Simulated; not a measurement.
# AlCF+ (doublet): one geometry, many settings, part 2 of 2

Gaussian basis; the settings change from run to run. The steps go on from the part before.

**6. CCSD(T) on UHF/6-31G***

in.yaml reads:

```yaml
crystal:
  periodic: [false, false, false]
  atoms:
    - {symbol: C, position_ang: [0.000000, 0.000000, 1.838500]}
    - {symbol: Al, position_ang: [0.000000, 0.000000, -0.097400]}
    - {symbol: F, position_ang: [0.000000, 0.000000, -1.741100]}
basis:
  gaussian: {orbitals: "6-31G*", point_charges: [{charge: -0.50, position_ang: [4.237, -0.367, -0.302]}]}
total_charge: 1
magnetization: {spin_polarized: true, initial_magnetization: 1}
correlation: {method: ccsd_t, electrons: outside_noble_gas}
accuracy: high
scf: {lower_state_search: light}
output: {forces: true}
```

Run with:

```console
$ dft run in.yaml --threads 1 --pin off --events-out ev --progress --plain --max-ram 2393MiB
```

Output:

```text
Functional definition: HF
  name "HF"
  cite "Fock, Z. Phys. 61, 126 (1930) doi:10.1007/BF01340294"
  parent pbe
  exchange = exact_x
  correlation = 0
871 factors; integrals over basis functions are off by at most 3.5e-9 eV
mean field evaluation 1: about -10301.0657 eV, gradient 4.5e1 eV
mean field evaluation 2: about -10301.0905 eV, gradient 4.5e1 eV
mean field evaluation 4: about -10309.2263 eV, gradient 3.2e0 eV
mean field evaluation 8: about -10309.3271 eV, gradient 1.4e-1 eV
mean field evaluation 16: about -10309.3281 eV, gradient 1.0e-2 eV
mean field evaluation 32: about -10309.8088 eV, gradient 6.1e-8 eV
mean field evaluation 64: about -10309.3281 eV, gradient 1.2e-2 eV
mean field evaluation 96: about -10297.1429 eV, gradient 2.2e1 eV
mean field evaluation 128: about -10304.1437 eV, gradient 1.0e1 eV
mean field evaluation 160: about -10309.7925 eV, gradient 8.4e-2 eV
mean field evaluation 192: about -10309.1906 eV, gradient 9.4e-1 eV
mean field evaluation 224: about -10301.0261 eV, gradient 1.4e1 eV
mean field evaluation 256: about -10308.9305 eV, gradient 5.5e-1 eV
mean field evaluation 288: about -10309.8088 eV, gradient 1.3e-2 eV
mean field evaluation 320: about -10308.5317 eV, gradient 5.5e0 eV
mean field evaluation 352: about -10308.1979 eV, gradient 2.2e0 eV
mean field evaluation 384: about -10305.3826 eV, gradient 5.4e0 eV
mean field evaluation 416: about -10309.7896 eV, gradient 5.4e-2 eV
mean field evaluation 448: about -10309.6472 eV, gradient 1.3e0 eV
mean field evaluation 480: about -10303.7257 eV, gradient 1.0e1 eV
mean field evaluation 512: about -10309.5419 eV, gradient 1.0e0 eV
mean field evaluation 544: about -10309.8055 eV, gradient 1.6e-1 eV
mean field evaluation 576: about -10307.6959 eV, gradient 1.7e-2 eV
mean field evaluation 608: about -10301.8691 eV, gradient 4.3e1 eV
mean field evaluation 640: about -10303.2404 eV, gradient 7.8e-1 eV
mean field evaluation 672: about -10303.3247 eV, gradient 1.1e0 eV
mean field evaluation 704: about -10309.0841 eV, gradient 3.1e-1 eV
mean field evaluation 736: about -10302.5454 eV, gradient 4.6e0 eV
mean field evaluation 768: about -10302.6987 eV, gradient 4.5e-1 eV
mean field evaluation 800: about -10302.6554 eV, gradient 1.3e-1 eV
mean field evaluation 832: about -10302.4737 eV, gradient 2.2e-1 eV
mean field evaluation 864: about -10302.4257 eV, gradient 1.2e-1 eV
mean field evaluation 896: about -10302.3687 eV, gradient 5.0e-1 eV
mean field evaluation 928: about -10302.3225 eV, gradient 1.3e-1 eV
mean field evaluation 960: about -10302.2951 eV, gradient 3.2e-2 eV
mean field evaluation 992: about -10301.9079 eV, gradient 4.7e-1 eV
mean field evaluation 1024: about -10300.9166 eV, gradient 1.5e1 eV
mean field evaluation 1056: about -10307.6081 eV, gradient 8.8e-2 eV
mean field evaluation 1088: about -10308.6265 eV, gradient 5.1e0 eV
mean field evaluation 1120: about -10308.9341 eV, gradient 7.4e-3 eV
mean field evaluation 1152: about -10307.6958 eV, gradient 3.6e-2 eV
mean field evaluation 1184: about -10305.5089 eV, gradient 8.6e0 eV
mean field evaluation 1216: about -10304.3449 eV, gradient 1.1e-1 eV
mean field evaluation 1248: about -10305.5953 eV, gradient 1.2e1 eV
mean field evaluation 1280: about -10299.5573 eV, gradient 1.6e1 eV
mean field evaluation 1312: about -10309.3415 eV, gradient 6.7e-1 eV
mean field evaluation 1344: about -10308.9247 eV, gradient 4.2e-1 eV
mean field evaluation 1376: about -10305.5597 eV, gradient 1.1e0 eV
mean field evaluation 1408: about -10309.2931 eV, gradient 7.6e-3 eV
mean field evaluation 1440: about -10309.8074 eV, gradient 1.8e-1 eV
mean field evaluation 1472: about -10309.2930 eV, gradient 4.7e-2 eV
mean field evaluation 1504: about -10306.0389 eV, gradient 9.0e0 eV
mean field evaluation 1536: about -10307.6037 eV, gradient 9.2e-1 eV
mean field evaluation 1568: about -10307.1218 eV, gradient 9.7e0 eV
mean field evaluation 1600: about -10307.6958 eV, gradient 5.2e-2 eV
mean field evaluation 1632: about -10309.2947 eV, gradient 2.2e0 eV
mean field -10309.80882496 eV, -378.8784860779 hartree, gradient 6.1e-8 eV, S^2 1.497234; 23 other end points of the search recorded, 0 dependent functions left out
determinant -10309.80882496 eV, -378.8784860779 hartree, with singles and doubles -10317.84569988 eV, -379.1738357835 hartree
determinant -10309.80610814 eV, -378.8783862365 hartree, with singles and doubles -10317.83982726 eV, -379.1736199688 hartree
determinant -10309.78957315 eV, -378.8777785869 hartree, with singles and doubles -10317.82007513 eV, -379.1728940913 hartree
determinant -10309.29309078 eV, -378.8595331964 hartree, with singles and doubles -10317.78439153 eV, -379.1715827434 hartree
determinant -10309.08904624 eV, -378.8520346978 hartree, with singles and doubles -10317.24903222 eV, -379.1519086514 hartree
determinant -10309.08553931 eV, -378.8519058206 hartree, with singles and doubles -10317.24705363 eV, -379.1518359395 hartree
determinant -10308.93409236 eV, -378.8463402477 hartree, with singles and doubles -10317.16769443 eV, -379.1489195428 hartree
determinant -10307.69587461 eV, -378.8008365848 hartree, with singles and doubles -10316.04205270 eV, -379.1075529724 hartree
determinant -10307.60814274 eV, -378.7976124978 hartree, with singles and doubles -10315.95523549 eV, -379.1043624986 hartree
determinant -10309.80882496 eV, -378.8784860779 hartree, with singles and doubles -10317.89051021 eV, -379.1754825328 hartree
determinant -10309.80610814 eV, -378.8783862365 hartree, with singles and doubles -10317.88650570 eV, -379.1753353700 hartree
determinant -10309.78957315 eV, -378.8777785869 hartree, with singles and doubles -10317.86906760 eV, -379.1746945315 hartree
determinant -10309.29309078 eV, -378.8595331964 hartree, with singles and doubles -10317.78963592 eV, -379.1717754711 hartree
determinant -10309.32811870 eV, -378.8608204487 hartree, with singles and doubles -10317.81872490 eV, -379.1728444714 hartree
determinant -10309.32811870 eV, -378.8608204487 hartree, with singles and doubles -10317.82369551 eV, -379.1730271381 hartree
7 core orbitals not correlated: weight in the atoms' cores, before any rotation towards them, 1.000 or more for the frozen orbitals, at most 0.000 for the correlated occupied ones
reference -10309.80882496 eV, -378.8784860779 hartree; 7, 6 occupied and 35, 36 virtual orbitals, 871 factors
second order -7.36203753 eV of doubles, -0.00000000 eV of singles
cycle   1  -8.08168684 eV  change   -1.6e-6 eV  update   8.0e-6
cycle   2  -8.08168728 eV  change   -4.4e-7 eV  update   7.3e-6
cycle   3  -8.08168607 eV  change    1.2e-6 eV  update   6.4e-6
cycle   4  -8.08168375 eV  change    2.3e-6 eV  update   5.1e-6
cycle   5  -8.08168403 eV  change   -2.8e-7 eV  update   4.4e-6
cycle   6  -8.08169110 eV  change   -7.1e-6 eV  update   4.0e-6
cycle   7  -8.08169625 eV  change   -5.1e-6 eV  update   3.4e-6
cycle   8  -8.08169778 eV  change   -1.5e-6 eV  update   2.9e-6
cycle   9  -8.08169652 eV  change    1.3e-6 eV  update   2.1e-6
cycle  10  -8.08169572 eV  change    8.1e-7 eV  update   1.5e-6
cycle  11  -8.08169579 eV  change   -6.7e-8 eV  update   8.8e-7
cycle  12  -8.08169592 eV  change   -1.3e-7 eV  update   4.4e-7
cycle  13  -8.08169594 eV  change   -2.2e-8 eV  update   1.8e-7
cycle  14  -8.08169581 eV  change    1.4e-7 eV  update   9.9e-8
cycle  15  -8.08169571 eV  change    1.0e-7 eV  update   8.0e-8
cycle  16  -8.08169565 eV  change    6.0e-8 eV  update   6.2e-8
cycle  17  -8.08169561 eV  change    3.5e-8 eV  update   6.0e-8
cycle  18  -8.08169538 eV  change    2.3e-7 eV  update   1.7e-7
cycle  19  -8.08169532 eV  change    5.7e-8 eV  update   9.7e-8
cycle  20  -8.08169528 eV  change    3.7e-8 eV  update   5.7e-8
cycle  21  -8.08169529 eV  change   -5.6e-9 eV  update   3.5e-8
cycle  22  -8.08169529 eV  change   -1.8e-9 eV  update   2.0e-8
cycle  23  -8.08169530 eV  change   -6.4e-9 eV  update   1.3e-8
cycle  24  -8.08169530 eV  change   -7.7e-9 eV  update   9.1e-9
cycle  25  -8.08169531 eV  change   -4.9e-9 eV  update   6.7e-9
cycle  26  -8.08169532 eV  change   -6.4e-9 eV  update   4.7e-9
cycle  27  -8.08169532 eV  change   -4.7e-9 eV  update   3.0e-9
cycle  28  -8.08169532 eV  change   -3.4e-9 eV  update   1.9e-9
cycle  29  -8.08169533 eV  change   -2.5e-9 eV  update   1.3e-9
cycle  30  -8.08169533 eV  change   -1.7e-9 eV  update  8.3e-10
cycle  31  -8.08169533 eV  change  -6.7e-10 eV  update  5.4e-10
perturbative correction -0.25599223 eV, -0.0094075410 hartree
the calculation of the forces begins
Total energy: -10318.14651252 eV, -379.1848904443 hartree
Atom 0 at     0.000000     0.000000     1.838500 Å, force    -0.045172     0.003913    -0.060737 eV/Å
Atom 1 at     0.000000     0.000000    -0.097400 Å, force     0.630791    -0.054638    -1.092334 eV/Å
Atom 2 at     0.000000     0.000000    -1.741100 Å, force    -0.148082     0.012827     1.095135 eV/Å
Dipole moment:     0.059874    -0.005186     0.565750 e Å
```

Run time: 36 s. Hardware: 1 thread of Arm Neoverse V2, shared host; peak memory 0.25 GiB.

From the report: ⟨S²⟩ of the determinant 1.497 (pure doublet: 0.75); correlation -8.3377 eV; T1 0.024; largest double amplitude 0.12. The determinant of CCSD(T) (⟨S²⟩ 1.50) is far from a pure spin state, so its energy mixes those of several spin states; high orders of coupled cluster remove much of that, low ones don't.

**7. The runs in one table**

Where basis and cores are those of an earlier RCCSDT(Q)/cc-pVDZ run (-10317.1563 eV), and the records show the same count of frozen orbitals and kind of state, the miss against it is given; a blank cell means that this couldn't be shown.

```
                                        level         correlated  functions  energy (eV)  from RCCSDT(Q) (meV)   time
MRCISD+Q(relaxed)(3,4)/6-31G (relativity set)            valence         31  -10325.1537                        1.3 s
                       NEVPT4(SD)(13,7)/6-31G            valence         31  -10311.3314                        1.5 s
                      CCSD(T) on ROHF/cc-pVDZ  outside noble gas         46  -10317.0976                  58.7    6 s
                         BCCD on ROHF/cc-pVDZ  outside noble gas         46  -10316.8439                 312.4   14 s
CCSD(T) on UHF/6-31G* (beside a point charge)  outside noble gas         49  -10318.1465                         36 s
```

**8. What came out**

The summary covers parts 1 to 2.

| quantity | value |
| --- | --- |
| runs | 5 |
| quickest | MRCISD+Q(relaxed)(3,4)/6-31G (relativity set), 1.3 s |
| slowest | CCSD(T) on UHF/6-31G* (beside a point charge), 36 s |

In words: Total energies in different bases, with other cores or another treatment of relativity can't be set against each other. CCSD(T) on UHF/6-31G* (beside a point charge) took 28 times as long as MRCISD+Q(relaxed)(3,4)/6-31G (relativity set); the jobs differ in more than the method. Among the correlated runs with a miss given, it spans +59 to +312 meV.
